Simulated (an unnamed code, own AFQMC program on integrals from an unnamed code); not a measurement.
# CHSi (doublet): quantum Monte Carlo beside coupled cluster, cc-pVTZ, part 2 of 2

unnamed code, Gaussian basis, and an in-house AFQMC program on its integrals; all values are calculated; cc-pVTZ, frozen cores.

## 12. Phaseless AFQMC, CISD trial on UHF

It reads the integrals that the CCSD(T) run on this determinant wrote.

Launch:

```
afqmc ham --method phaseless --trial cisd --walkers 1400 --populations 20 --least-time 60 --time-step 0.005 --steps-per-block 50 --equilibration-blocks 28 --max-blocks 4000 --target-error 0.00018 --factor-cut 1e-05 --start spin_pure --seed 1523 --release-times 0.24,0.51,0.99,1.62,2.4 --release-step 0.03 --release-every 3 --taylor-order 6
```

The program printed:

```text
orbitals 72  electrons 5 4  factors 457 of 463
reference energy -327.17630170 Eh
CCSD correlation -0.25064526 Eh in 22 cycles, weight of the determinant in the CISD state 0.6449
energy of the start -327.375066 Eh
 block  time / (1/Eh)  mean weight  energy / Eh
     1     0.250  1.0002  -327.397316
     2     0.500  1.0000  -327.410773
     3     0.750  0.9999  -327.419478
     4     1.000  1.0006  -327.428097
     5     1.250  0.9996  -327.432922
     6     1.500  1.0006  -327.437834
     7     1.750  1.0000  -327.440259
     8     2.000  0.9994  -327.441918
     9     2.250  1.0002  -327.442494
    10     2.500  1.0001  -327.444154
    15     3.750  1.0000  -327.445186
    29     7.250  1.0004  -327.445435
    43    10.750  1.0001  -327.449393
    57    14.250  1.0003  -327.445389
    71    17.750  1.0002  -327.447184
    85    21.250  1.0007  -327.446201
    99    24.750  1.0000  -327.446767
   113    28.250  1.0002  -327.445060
   127    31.750  0.9994  -327.448994
   141    35.250  0.9996  -327.449525
   155    38.750  0.9996  -327.446842
   169    42.250  1.0003  -327.434163
   183    45.750  1.0004  -327.445731
   197    49.250  1.0005  -327.445028
   211    52.750  1.0003  -327.449079
   225    56.250  1.0007  -327.442294
   239    59.750  1.0001  -327.446390
   253    63.250  1.0003  -327.447549
   267    66.750  1.0004  -327.446384
   281    70.250  1.0004  -327.445543
   295    73.750  0.9990  -327.448175
   309    77.250  1.0004  -327.446211
   323    80.750  0.9996  -327.451877
   337    84.250  1.0004  -327.445836
   351    87.750  0.9998  -327.449960
   365    91.250  0.9998  -327.448064
   379    94.750  1.0000  -327.447805
   393    98.250  1.0000  -327.441248
   407   101.750  0.9998  -327.447479
   421   105.250  1.0000  -327.445758
   435   108.750  0.9995  -327.446588
   449   112.250  1.0002  -327.447859
   463   115.750  1.0003  -327.444837
   477   119.250  1.0002  -327.442186
   491   122.750  0.9995  -327.446845
   505   126.250  0.9997  -327.446758
   519   129.750  1.0010  -327.447829
   533   133.250  1.0005  -327.447349
   547   136.750  0.9995  -327.448116
   561   140.250  1.0007  -327.445125
error from the spread of 20 populations
released: time / (1/Eh)  energy / Eh  error  mean overlap
  0.24  -327.444335  0.003889  0.9979
  0.51  -327.449110  0.000165  0.9953
  0.99  -327.442456  0.006935  0.9922
  1.62  -327.449262  0.001305  0.9878
  2.40  -327.450778  0.000404  0.9907
energy -327.447140 +/- 0.000191 Eh
```

Energy -8910.2906 ± 0.0052 eV. Caveats: constraint bias not in the error.

## 13. CCSD(T) on ROHF

in.yaml reads:

```yaml
crystal:
  periodic: [false, false, false]
  atoms:
    - {symbol: Si, position_ang: [0.000000, -0.083231, 0.527232]}
    - {symbol: C, position_ang: [0.000000, 0.076222, -1.305753]}
    - {symbol: H, position_ang: [0.000000, 1.410897, 0.868536]}
basis:
  gaussian: {orbitals: cc-pVTZ}
magnetization: {spin_polarized: false, initial_magnetization: 1}
correlation: {method: ccsd_t, electrons: outside_noble_gas, hamiltonian_folder: ham}
```

Launch:

```
dft run in.yaml --threads 1 --pin off --events-out ev --progress --plain --max-ram 16896MiB --backend cuda --devices 0, --max-vram 18GiB
```

The program printed, shortened:

```text
Functional definition: HF
  name "HF"
  cite "Fock, Z. Phys. 61, 126 (1930) doi:10.1007/BF01340294"
  parent pbe
[...]
463 factors; integrals over basis functions are off by at most 1.2e-3 eV
[...]
mean field -8903.06303809 eV, -327.1815319371 hartree, gradient 2.4e-6 eV, S^2 0.750000; 13 other end points of the search recorded, 0 dependent functions left out
[...]
determinant -8903.06303809 eV, -327.1815319371 hartree, with singles and doubles -8909.84094300 eV, -327.4306153481 hartree
determinant -8902.48041908 eV, -327.1601210832 hartree, with singles and doubles -8909.82183498 eV, -327.4299131413 hartree
determinant -8901.76949837 eV, -327.1339952289 hartree, with singles and doubles -8908.32645399 eV, -327.3749589036 hartree
determinant -8900.39890662 eV, -327.0836269113 hartree, with singles and doubles -8908.07058529 eV, -327.3655559023 hartree
determinant -8903.06303809 eV, -327.1815319371 hartree, with singles and doubles -8909.74149469 eV, -327.4269606901 hartree
determinant -8902.48041908 eV, -327.1601210832 hartree, with singles and doubles -8909.74995417 eV, -327.4272715704 hartree
unrestricted determinant -8903.67145234 eV, -327.2038907484 hartree, S^2 2.3213
6 core orbitals not correlated: weight in the atoms' cores, before any rotation towards them, 1.000 or more for the frozen orbitals, at most 0.000 for the correlated occupied ones
reference -8902.48041908 eV, -327.1601210832 hartree; 5, 4 occupied and 67, 68 virtual orbitals, 463 factors
second order -5.96708748 eV of doubles, -0.09254368 eV of singles
cycle   1  -7.26953649 eV  change   -1.4e-6 eV  update   5.0e-6
perturbative correction -0.56430592 eV, -0.0207378600 hartree
Total energy: -8910.31426148 eV, -327.4480094816 hartree
```

Wall time 4.8 s (1 × NVIDIA H100 80GB HBM3 with 1 thread of AMD EPYC 7R13 (Zen 3), shared host); peak host memory 1.7 GiB.

From the report: correlation -7.8338 eV; T1 0.096; largest double amplitude 0.12.

This run also writes the integrals to the folder ham.

## 14. CCSDT(Q) on ROHF

Edit in.yaml of step 13 so:

```diff
@@ -9,2 +9,2 @@
 magnetization: {spin_polarized: false, initial_magnetization: 1}
-correlation: {method: ccsd_t, electrons: outside_noble_gas, hamiltonian_folder: ham}
+correlation: {method: ccsdt_q, electrons: outside_noble_gas}
```

Same command.

The program printed, shortened:

```text
Functional definition: HF
  name "HF"
  cite "Fock, Z. Phys. 61, 126 (1930) doi:10.1007/BF01340294"
  parent pbe
[...]
967 factors; integrals over basis functions are off by at most 2.1e-7 eV
[...]
mean field -8903.06304585 eV, -327.1815322220 hartree, gradient 2.3e-6 eV, S^2 0.750000; 13 other end points of the search recorded, 0 dependent functions left out
[...]
determinant -8903.06304585 eV, -327.1815322220 hartree, with singles and doubles -8909.84096947 eV, -327.4306163210 hartree
determinant -8902.48042946 eV, -327.1601214647 hartree, with singles and doubles -8909.82186443 eV, -327.4299142235 hartree
determinant -8901.76950684 eV, -327.1339955404 hartree, with singles and doubles -8908.32648231 eV, -327.3749599444 hartree
determinant -8900.39891643 eV, -327.0836272719 hartree, with singles and doubles -8908.07061699 eV, -327.3655570673 hartree
determinant -8903.06304585 eV, -327.1815322220 hartree, with singles and doubles -8909.74150013 eV, -327.4269608901 hartree
determinant -8902.48042946 eV, -327.1601214647 hartree, with singles and doubles -8909.74995961 eV, -327.4272717702 hartree
unrestricted determinant -8903.67146442 eV, -327.2038911920 hartree, S^2 2.3213
6 core orbitals not correlated: weight in the atoms' cores, before any rotation towards them, 1.000 or more for the frozen orbitals, at most 0.000 for the correlated occupied ones
reference -8902.48042946 eV, -327.1601214647 hartree; 5, 4 occupied and 67, 68 virtual orbitals, 967 factors
second order -5.96711422 eV of doubles, -0.09254376 eV of singles
cycle   1  -6.54050029 eV  change   -4.8e-1 eV  update   1.5e-1
[...]
cycle  35  -7.89053459 eV  change   -3.7e-8 eV  update   3.6e-7
perturbative correction -0.07679862 eV, -0.0028222973 hartree
Total energy: -8910.44776268 eV, -327.4529155599 hartree
```

Wall time 9 s (1 × NVIDIA H100 80GB HBM3 with 1 thread of AMD EPYC 7R13 (Zen 3), shared host); peak host memory 1.7 GiB.

From the report: correlation -7.9673 eV; T1 0.110; largest double amplitude 0.16.

## 15. Phaseless AFQMC, CISD trial on ROHF

It reads the integrals that the CCSD(T) run on this determinant wrote.

Launch:

```
afqmc ham --method phaseless --trial cisd --walkers 1400 --populations 20 --least-time 60 --time-step 0.005 --steps-per-block 50 --equilibration-blocks 28 --max-blocks 4000 --target-error 0.00018 --factor-cut 1e-05 --start spin_pure --seed 1523 --release-times 0.24,0.51,0.99,1.62,2.4 --release-step 0.03 --release-every 3 --taylor-order 6
```

The program printed:

```text
orbitals 72  electrons 5 4  factors 457 of 463
reference energy -327.16012108 Eh
CCSD correlation -0.26715062 Eh in 20 cycles, weight of the determinant in the CISD state 0.7084
energy of the start -327.427271 Eh
 block  time / (1/Eh)  mean weight  energy / Eh
     1     0.250  0.9998  -327.424378
     2     0.500  0.9998  -327.426718
     3     0.750  0.9997  -327.429828
     4     1.000  1.0006  -327.433169
     5     1.250  0.9995  -327.435400
     6     1.500  1.0005  -327.438726
     7     1.750  0.9998  -327.441103
     8     2.000  0.9993  -327.441900
     9     2.250  1.0000  -327.441519
    10     2.500  1.0001  -327.443530
    15     3.750  0.9997  -327.445176
    29     7.250  1.0002  -327.445633
    43    10.750  0.9996  -327.450898
    57    14.250  1.0001  -327.451783
    71    17.750  1.0001  -327.444958
    85    21.250  1.0003  -327.444380
    99    24.750  0.9997  -327.449023
   113    28.250  1.0006  -327.442221
   127    31.750  1.0000  -327.446496
   141    35.250  0.9994  -327.444779
   155    38.750  1.0000  -327.444406
   169    42.250  1.0003  -327.447647
   183    45.750  1.0006  -327.445903
   197    49.250  1.0004  -327.445799
   211    52.750  1.0000  -327.444969
   225    56.250  1.0005  -327.445410
   239    59.750  1.0002  -327.444602
   253    63.250  1.0005  -327.445563
   267    66.750  1.0002  -327.448510
   281    70.250  1.0003  -327.444922
   295    73.750  0.9995  -327.451843
   309    77.250  1.0000  -327.444037
   323    80.750  0.9996  -327.448680
   337    84.250  0.9992  -327.445345
   351    87.750  0.9993  -327.445066
   365    91.250  0.9998  -327.445692
   379    94.750  0.9998  -327.433406
   393    98.250  0.9995  -327.444012
   407   101.750  1.0000  -327.445455
   421   105.250  1.0002  -327.444281
   435   108.750  0.9999  -327.445660
   449   112.250  1.0004  -327.446533
   463   115.750  0.9997  -327.445041
   477   119.250  1.0001  -327.441940
   491   122.750  0.9999  -327.447909
   505   126.250  0.9988  -327.447825
   519   129.750  1.0012  -327.450557
   533   133.250  1.0006  -327.446278
   547   136.750  1.0000  -327.445851
   561   140.250  1.0006  -327.442799
error from the spread of 20 populations
released: time / (1/Eh)  energy / Eh  error  mean overlap
  0.24  -327.447150  0.000315  0.9997
  0.51  -327.448248  0.000202  0.9961
  0.99  -327.450153  0.000754  0.9949
  1.62  -327.450099  0.000443  0.9909
  2.40  -327.450535  0.000360  0.9922
energy -327.446571 +/- 0.000165 Eh
```

Energy -8910.2751 ± 0.0045 eV. Caveats: constraint bias not in the error.

## 16. AFQMC on the ladder

On the UHF determinant, counted from CCSDT(Q) (a yardstick, not exact):

| level | energy (eV) | from CCSDT(Q) (meV) | statistical error (meV) |
| --- | --- | --- | --- |
| HF | -8902.9207 | +7564.5 |  |
| MP2 | -8908.0843 | +2400.9 |  |
| CCSD | -8909.7411 | +744.1 |  |
| CCSD(T) | -8910.2925 | +192.7 |  |
| CCSDT(Q) | -8910.4852 | 0.0 |  |
| Phaseless AFQMC, CISD trial, step 0.005, 1400 walkers | -8910.2906 | +194.6 | 5.2 |

On the ROHF determinant, counted from CCSDT(Q) (a yardstick, not exact):

| level | energy (eV) | from CCSDT(Q) (meV) | statistical error (meV) |
| --- | --- | --- | --- |
| HF | -8902.4804 | +7967.3 |  |
| MP2 | -8908.5401 | +1907.7 |  |
| CCSD | -8909.7500 | +697.8 |  |
| CCSD(T) | -8910.3143 | +133.5 |  |
| CCSDT(Q) | -8910.4478 | 0.0 |  |
| Phaseless AFQMC, CISD trial, step 0.005, 1400 walkers | -8910.2751 | +172.6 | 4.5 |

The functionals' totals stand on their own zeros and serve differences with other points: PBE -8919.334 eV; r2SCAN -8923.334 eV; PBE0 -8919.916 eV; B3LYP -8925.314 eV; wB97M-V -8923.637 eV; B2PLYP -8920.311 eV.

## 17. Outcome

The summary covers parts 1 to 2.

```
                                         quantity             value
                     CCSD(T) on UHF from CCSDT(Q)        +192.7 meV
 Phaseless AFQMC, CISD trial on UHF from CCSDT(Q)  +194.6 ± 5.2 meV
                    CCSD(T) on ROHF from CCSDT(Q)        +133.5 meV
Phaseless AFQMC, CISD trial on ROHF from CCSDT(Q)  +172.6 ± 4.5 meV
```

In words: On UHF the phaseless walk with the CISD trial lies +194.6 meV from CCSDT(Q), 37 times its error bar. On ROHF the phaseless walk with the CISD trial lies +172.6 meV from CCSDT(Q), 38 times its error bar. Error bars are statistical and leave out the constraint, the time step and what remains of the start.
